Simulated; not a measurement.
## Work function of the (110) face of fcc Pt: levels of theory against measurement

Reference value: 5.53 ± 0.1 eV (measured, temperature not stated, our sources range from 5.40 to 5.53; as tabulated in Patra et al. (2017), arXiv:1702.08515).

```
level (code)     value (eV)  difference (eV)
---------------  ----------  ---------------
LDA           5.63           +0.100
PBE           5.28            -0.25
PBEsol        5.37            -0.16
r²SCAN        5.29            -0.24
HSE06         5.21            -0.32
```

Once the reference is moved by up to 0.13 eV (a margin picked here for doubts on the reference and the settings, and for temperature and zero-point motion) and values within 0.033 eV count as equal, the nearest can be LDA (+0.100 eV) or PBEsol (-0.16 eV).

Density-functional levels without +SOC have no spin–orbit coupling. Computed faces are unreconstructed (1×1), whereas clean Pt(110) reconstructs to a missing-row (1×2) face, so part of each difference can come from the surface structure and not from the level. HSE06: exact exchange on metals is sensitive to the k mesh and can open a false gap. Values are at the level's own equilibrium cell; HSE06 at the r²SCAN cell and on a thinner slab (8 layers against 12 for the other levels). The program's density-functional and Hartree–Fock values are scalar-relativistic unless marked +SOC, with PAW data made under PBE.

Differences are worked out from the printed values.

The program is a quantum-chemistry and plane-wave code.
